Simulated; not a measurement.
**NaNH (doublet): PBE, BLYP, r2SCAN, B97M-V, PBE0, B3LYP, wB97M-V, B2PLYP over vertical spin and charge gaps, def2-QZVPP**

How well do these functionals follow the top wave-function level for NaNH (doublet) over vertical spin and charge gaps?

Program: an electronic-structure code, Gaussian basis. Level of theory: def2-QZVPP, all electrons in the functionals, frozen cores in the correlation of double hybrids and RPA. These are calculated values, not measurements.

To be run: PBE, BLYP, r2SCAN, B97M-V, PBE0, B3LYP, wB97M-V, B2PLYP, at charge 0, doublet; charge 0, quartet; charge 1, singlet; charge 1, triplet.

2 further runs of the same task are left out: 2 set aside as unsound or not needed.

### Step 1. The geometry

The geometry is a PBE0/def2-TZVP stationary point (not a proven minimum).

3 atoms, charge 0, spin multiplicity 2.

Atoms are counted from 1 here; the program's logs count them from 0.

Bond lengths: N1–Na2 2.145 Å, N1–H3 1.027 Å. Angles: Na2–N1–H3 123.3°.

No dispersion term is added; B97M-V, wB97M-V hold VV10 nonlocal correlation. B3LYP takes the VWN-RPA correlation.

The geometry shown and the zero of energy belong to the point charge 0, doublet. The yardstick, UCCSD(T), and other wave-function levels (R restricted, U unrestricted, valence and pair active spaces) come from earlier runs.

### Step 2. PBE, charge 0, doublet

in.yaml

```yaml
crystal:
  periodic: [false, false, false]
  atoms:
    - {symbol: N, position_ang: [0.000000, -0.109776, 1.277807]}
    - {symbol: Na, position_ang: [0.000000, 0.035821, -0.861777]}
    - {symbol: H, position_ang: [0.000000, 0.708461, 1.899118]}
basis:
  gaussian: {orbitals: "def2-QZVPP.json"}
magnetization: {spin_polarized: true, initial_magnetization: 1}
hamiltonian: {xc: {name: PBE}}
output: {orbitals: {seedname: orbitals}}
```

Run with:

```sh
$ dft run in.yaml --threads 1 --pin off --events-out ev --progress --plain --max-ram 2393MiB
```

Log, cut to the lines that bear on the results:

```text
Functional definition: PBE
  name "PBE"
  cite "Perdew, Burke & Ernzerhof, Phys. Rev. Lett. 77, 3865 (1996) doi:10.1103/PhysRevLett.77.3865"
  parent pbe
[...]
580 factors; their error is unknown
[...]
mean field -5916.02490444 eV, -217.4099052125 hartree, gradient 4.4e-6 eV, S^2 0.780477; 9 other end points of the search recorded, 0 dependent functions left out
reference -5916.02497155 eV, -217.4099076786 hartree; 10, 9 occupied and 135, 136 virtual orbitals, 580 factors
Total energy: -5916.02497155 eV, -217.4099076786 hartree
```

It took 11 s on 1 thread of Arm Neoverse V2, shared host.

From the report: ⟨S²⟩ of the determinant 0.780 (pure doublet: 0.75).

### Step 3. PBE, charge 0, quartet

in.yaml, as its differences from that of step 2:

```diff
@@ -8,3 +8,3 @@
   gaussian: {orbitals: "def2-QZVPP.json"}
-magnetization: {spin_polarized: true, initial_magnetization: 1}
+magnetization: {spin_polarized: true, initial_magnetization: 3}
 hamiltonian: {xc: {name: PBE}}
```

Launched as before.

Log, cut to the lines that bear on the results:

```text
Functional definition: PBE
  name "PBE"
  cite "Perdew, Burke & Ernzerhof, Phys. Rev. Lett. 77, 3865 (1996) doi:10.1103/PhysRevLett.77.3865"
  parent pbe
[...]
580 factors; their error is unknown
[...]
mean field -5913.96302111 eV, -217.3341323978 hartree, gradient 2.9e-5 eV, S^2 3.754627; 0 other end points of the search recorded, 0 dependent functions left out
reference -5913.96307616 eV, -217.3341344207 hartree; 11, 8 occupied and 134, 137 virtual orbitals, 580 factors
Total energy: -5913.96307616 eV, -217.3341344207 hartree
```

Wall time 2.9 s (1 thread of Arm Neoverse V2, shared host).

From the report: ⟨S²⟩ of the determinant 3.755 (pure quartet: 3.75).

From charge 0, doublet: +2.062 eV.

### Step 4. PBE, charge 1, singlet

in.yaml, as its differences from that of step 3:

```diff
@@ -8,3 +8,4 @@
   gaussian: {orbitals: "def2-QZVPP.json"}
-magnetization: {spin_polarized: true, initial_magnetization: 3}
+total_charge: 1
+magnetization: {spin_polarized: true, initial_magnetization: 0}
 hamiltonian: {xc: {name: PBE}}
```

The command is unchanged.

Log, cut to the lines that bear on the results:

```text
Functional definition: PBE
  name "PBE"
  cite "Perdew, Burke & Ernzerhof, Phys. Rev. Lett. 77, 3865 (1996) doi:10.1103/PhysRevLett.77.3865"
  parent pbe
[...]
580 factors; their error is unknown
[...]
mean field -5908.74151079 eV, -217.1422454326 hartree, gradient 6.3e-6 eV, S^2 0.999770; 8 other end points of the search recorded, 0 dependent functions left out
reference -5908.74154299 eV, -217.1422466161 hartree; 9, 9 occupied and 136, 136 virtual orbitals, 580 factors
Total energy: -5908.74154299 eV, -217.1422466161 hartree
```

Run time: 16 s. Hardware: 1 thread of Arm Neoverse V2, shared host; peak memory 0.25 GiB.

From the report: ⟨S²⟩ of the determinant 1.000 (pure singlet: 0.00). The determinant is far from a pure spin state, so its energy mixes those of several spin states (harmless only where they are near-degenerate, as at dissociation).

From charge 0, doublet: +7.283 eV.

### Step 5. PBE, charge 1, triplet

in.yaml, as its differences from that of step 4:

```diff
@@ -9,3 +9,3 @@
 total_charge: 1
-magnetization: {spin_polarized: true, initial_magnetization: 0}
+magnetization: {spin_polarized: true, initial_magnetization: 2}
 hamiltonian: {xc: {name: PBE}}
```

Same command.

Log, cut to the lines that bear on the results:

```text
Functional definition: PBE
  name "PBE"
  cite "Perdew, Burke & Ernzerhof, Phys. Rev. Lett. 77, 3865 (1996) doi:10.1103/PhysRevLett.77.3865"
  parent pbe
[...]
580 factors; their error is unknown
[...]
mean field -5909.30492405 eV, -217.1629504880 hartree, gradient 1.1e-5 eV, S^2 2.005154; 0 other end points of the search recorded, 0 dependent functions left out
reference -5909.30495632 eV, -217.1629516741 hartree; 10, 8 occupied and 135, 137 virtual orbitals, 580 factors
Total energy: -5909.30495632 eV, -217.1629516741 hartree
```

Run time: 2.1 s. Hardware: 1 thread of Arm Neoverse V2, shared host.

From the report: ⟨S²⟩ of the determinant 2.005 (pure triplet: 2.00).

From charge 0, doublet: +6.720 eV.

### Step 6. BLYP, charge 0, doublet

in.yaml, as its differences from that of step 5:

```diff
@@ -8,5 +8,3 @@
   gaussian: {orbitals: "def2-QZVPP.json"}
-total_charge: 1
-magnetization: {spin_polarized: true, initial_magnetization: 2}
-hamiltonian: {xc: {name: PBE}}
-output: {orbitals: {seedname: orbitals}}
+magnetization: {spin_polarized: true, initial_magnetization: 1}
+hamiltonian: {xc: {name: BLYP}}
```

Same command.

Log, cut to the lines that bear on the results:

```text
Functional definition: BLYP
  name "BLYP"
  cite "Becke, Phys. Rev. A 38, 3098 (1988) doi:10.1103/PhysRevA.38.3098"
  cite "Lee, Yang & Parr, Phys. Rev. B 37, 785 (1988) doi:10.1103/PhysRevB.37.785"
[...]
580 factors; their error is unknown
[...]
mean field -5920.79712658 eV, -217.5852811414 hartree, gradient 6.4e-6 eV, S^2 0.776280; 8 other end points of the search recorded, 0 dependent functions left out
reference -5920.79745261 eV, -217.5852931227 hartree; 10, 9 occupied and 135, 136 virtual orbitals, 580 factors
Total energy: -5920.79745261 eV, -217.5852931227 hartree
```

It took 12 s on 1 thread of Arm Neoverse V2, shared host; peak memory 0.25 GiB.

From the report: ⟨S²⟩ of the determinant 0.776 (pure doublet: 0.75).

### Step 7. BLYP, charge 0, quartet

in.yaml, as its differences from that of step 6:

```diff
@@ -8,3 +8,3 @@
   gaussian: {orbitals: "def2-QZVPP.json"}
-magnetization: {spin_polarized: true, initial_magnetization: 1}
+magnetization: {spin_polarized: true, initial_magnetization: 3}
 hamiltonian: {xc: {name: BLYP}}
```

Same command.

Log, cut to the lines that bear on the results:

```text
Functional definition: BLYP
  name "BLYP"
  cite "Becke, Phys. Rev. A 38, 3098 (1988) doi:10.1103/PhysRevA.38.3098"
  cite "Lee, Yang & Parr, Phys. Rev. B 37, 785 (1988) doi:10.1103/PhysRevB.37.785"
[...]
580 factors; their error is unknown
[...]
mean field -5918.65021844 eV, -217.5063837224 hartree, gradient 2.1e-5 eV, S^2 3.754388; 0 other end points of the search recorded, 0 dependent functions left out
reference -5918.65048963 eV, -217.5063936887 hartree; 11, 8 occupied and 134, 137 virtual orbitals, 580 factors
Total energy: -5918.65048963 eV, -217.5063936887 hartree
```

It took 3 s on 1 thread of Arm Neoverse V2, shared host.

From the report: ⟨S²⟩ of the determinant 3.754 (pure quartet: 3.75).

From charge 0, doublet: +2.147 eV.

### Step 8. BLYP, charge 1, singlet

in.yaml, as its differences from that of step 7:

```diff
@@ -8,3 +8,4 @@
   gaussian: {orbitals: "def2-QZVPP.json"}
-magnetization: {spin_polarized: true, initial_magnetization: 3}
+total_charge: 1
+magnetization: {spin_polarized: true, initial_magnetization: 0}
 hamiltonian: {xc: {name: BLYP}}
```

Launched as before.

Log, cut to the lines that bear on the results:

```text
Functional definition: BLYP
  name "BLYP"
  cite "Becke, Phys. Rev. A 38, 3098 (1988) doi:10.1103/PhysRevA.38.3098"
  cite "Lee, Yang & Parr, Phys. Rev. B 37, 785 (1988) doi:10.1103/PhysRevB.37.785"
[...]
580 factors; their error is unknown
[...]
mean field -5913.54490080 eV, -217.3187667598 hartree, gradient 7.9e-6 eV, S^2 0.998405; 8 other end points of the search recorded, 0 dependent functions left out
reference -5913.54514630 eV, -217.3187757818 hartree; 9, 9 occupied and 136, 136 virtual orbitals, 580 factors
Total energy: -5913.54514630 eV, -217.3187757818 hartree
```

Run time: 20 s. Hardware: 1 thread of Arm Neoverse V2, shared host; peak memory 0.25 GiB.

From the report: ⟨S²⟩ of the determinant 0.998 (pure singlet: 0.00). The determinant is far from a pure spin state, so its energy mixes those of several spin states (harmless only where they are near-degenerate, as at dissociation).

From charge 0, doublet: +7.252 eV.

### Step 9. BLYP, charge 1, triplet

in.yaml, as its differences from that of step 8:

```diff
@@ -9,3 +9,3 @@
 total_charge: 1
-magnetization: {spin_polarized: true, initial_magnetization: 0}
+magnetization: {spin_polarized: true, initial_magnetization: 2}
 hamiltonian: {xc: {name: BLYP}}
```

Launched as before.

Log, cut to the lines that bear on the results:

```text
Functional definition: BLYP
  name "BLYP"
  cite "Becke, Phys. Rev. A 38, 3098 (1988) doi:10.1103/PhysRevA.38.3098"
  cite "Lee, Yang & Parr, Phys. Rev. B 37, 785 (1988) doi:10.1103/PhysRevB.37.785"
[...]
580 factors; their error is unknown
[...]
mean field -5914.04269093 eV, -217.3370602096 hartree, gradient 1.2e-5 eV, S^2 2.004814; 0 other end points of the search recorded, 0 dependent functions left out
reference -5914.04293364 eV, -217.3370691289 hartree; 10, 8 occupied and 135, 137 virtual orbitals, 580 factors
Total energy: -5914.04293364 eV, -217.3370691289 hartree
```

It took 2.6 s on 1 thread of Arm Neoverse V2, shared host.

From the report: ⟨S²⟩ of the determinant 2.005 (pure triplet: 2.00).

From charge 0, doublet: +6.755 eV.

### Step 10. r2SCAN, charge 0, doublet

in.yaml, as its differences from that of step 9:

```diff
@@ -8,4 +8,3 @@
   gaussian: {orbitals: "def2-QZVPP.json"}
-total_charge: 1
-magnetization: {spin_polarized: true, initial_magnetization: 2}
-hamiltonian: {xc: {name: BLYP}}
+magnetization: {spin_polarized: true, initial_magnetization: 1}
+hamiltonian: {xc: {name: r2SCAN}}
```

Launched as before.

Log, cut to the lines that bear on the results:

```text
Functional definition: r2SCAN
  name "r2SCAN"
  cite "Furness, Kaplan, Ning, Perdew & Sun, J. Phys. Chem. Lett. 11, 8208 (2020) doi:10.1021/acs.jpclett.0c02405"
  cite "Furness, Kaplan, Ning, Perdew & Sun, J. Phys. Chem. Lett. 11, 9248 (2020) doi:10.1021/acs.jpclett.0c03077"
  parent r2scan
[...]
580 factors; their error is unknown
[...]
mean field -5919.30776675 eV, -217.5305481773 hartree, gradient 1.0e-5 eV, S^2 0.790984; 7 other end points of the search recorded, 0 dependent functions left out
reference -5919.30780883 eV, -217.5305497234 hartree; 10, 9 occupied and 135, 136 virtual orbitals, 580 factors
Total energy: -5919.30780883 eV, -217.5305497234 hartree
```

Run time: 22 s. Hardware: 1 thread of Arm Neoverse V2, shared host; peak memory 0.28 GiB.

From the report: ⟨S²⟩ of the determinant 0.791 (pure doublet: 0.75).

### Step 11. r2SCAN, charge 0, quartet

in.yaml, as its differences from that of step 10:

```diff
@@ -8,3 +8,3 @@
   gaussian: {orbitals: "def2-QZVPP.json"}
-magnetization: {spin_polarized: true, initial_magnetization: 1}
+magnetization: {spin_polarized: true, initial_magnetization: 3}
 hamiltonian: {xc: {name: r2SCAN}}
```

Same command.

Log, cut to the lines that bear on the results:

```text
Functional definition: r2SCAN
  name "r2SCAN"
  cite "Furness, Kaplan, Ning, Perdew & Sun, J. Phys. Chem. Lett. 11, 8208 (2020) doi:10.1021/acs.jpclett.0c02405"
  cite "Furness, Kaplan, Ning, Perdew & Sun, J. Phys. Chem. Lett. 11, 9248 (2020) doi:10.1021/acs.jpclett.0c03077"
  parent r2scan
[...]
580 factors; their error is unknown
[...]
mean field -5917.39764394 eV, -217.4603524588 hartree, gradient 8.5e-5 eV, S^2 3.758578; 0 other end points of the search recorded, 0 dependent functions left out
reference -5917.39769310 eV, -217.4603542651 hartree; 11, 8 occupied and 134, 137 virtual orbitals, 580 factors
Total energy: -5917.39769310 eV, -217.4603542651 hartree
```

Wall time 5 s (1 thread of Arm Neoverse V2, shared host); peak memory 0.27 GiB.

From the report: ⟨S²⟩ of the determinant 3.759 (pure quartet: 3.75).

From charge 0, doublet: +1.910 eV.

### Step 12. r2SCAN, charge 1, singlet

in.yaml, as its differences from that of step 11:

```diff
@@ -8,3 +8,4 @@
   gaussian: {orbitals: "def2-QZVPP.json"}
-magnetization: {spin_polarized: true, initial_magnetization: 3}
+total_charge: 1
+magnetization: {spin_polarized: true, initial_magnetization: 0}
 hamiltonian: {xc: {name: r2SCAN}}
```

The command is unchanged.

Log, cut to the lines that bear on the results:

```text
Functional definition: r2SCAN
  name "r2SCAN"
  cite "Furness, Kaplan, Ning, Perdew & Sun, J. Phys. Chem. Lett. 11, 8208 (2020) doi:10.1021/acs.jpclett.0c02405"
  cite "Furness, Kaplan, Ning, Perdew & Sun, J. Phys. Chem. Lett. 11, 9248 (2020) doi:10.1021/acs.jpclett.0c03077"
  parent r2scan
[...]
580 factors; their error is unknown
[...]
mean field -5912.42193090 eV, -217.2774983772 hartree, gradient 4.5e-7 eV, S^2 1.005097; 8 other end points of the search recorded, 0 dependent functions left out
reference -5912.42194090 eV, -217.2774987447 hartree; 9, 9 occupied and 136, 136 virtual orbitals, 580 factors
Total energy: -5912.42194090 eV, -217.2774987447 hartree
```

Run time: 37 s. Hardware: 1 thread of Arm Neoverse V2, shared host; peak memory 0.28 GiB.

From the report: ⟨S²⟩ of the determinant 1.005 (pure singlet: 0.00). The determinant is far from a pure spin state, so its energy mixes those of several spin states (harmless only where they are near-degenerate, as at dissociation).

From charge 0, doublet: +6.886 eV.

### Step 13. r2SCAN, charge 1, triplet

in.yaml, as its differences from that of step 12:

```diff
@@ -9,3 +9,3 @@
 total_charge: 1
-magnetization: {spin_polarized: true, initial_magnetization: 0}
+magnetization: {spin_polarized: true, initial_magnetization: 2}
 hamiltonian: {xc: {name: r2SCAN}}
```

Same command.

Log, cut to the lines that bear on the results:

```text
Functional definition: r2SCAN
  name "r2SCAN"
  cite "Furness, Kaplan, Ning, Perdew & Sun, J. Phys. Chem. Lett. 11, 8208 (2020) doi:10.1021/acs.jpclett.0c02405"
  cite "Furness, Kaplan, Ning, Perdew & Sun, J. Phys. Chem. Lett. 11, 9248 (2020) doi:10.1021/acs.jpclett.0c03077"
  parent r2scan
[...]
580 factors; their error is unknown
[...]
mean field -5912.92522792 eV, -217.2959942015 hartree, gradient 3.8e-5 eV, S^2 2.009027; 0 other end points of the search recorded, 0 dependent functions left out
reference -5912.92523790 eV, -217.2959945680 hartree; 10, 8 occupied and 135, 137 virtual orbitals, 580 factors
Total energy: -5912.92523790 eV, -217.2959945680 hartree
```

Run time: 4.5 s. Hardware: 1 thread of Arm Neoverse V2, shared host.

From the report: ⟨S²⟩ of the determinant 2.009 (pure triplet: 2.00).

From charge 0, doublet: +6.383 eV.

[end of part 1 of 3]
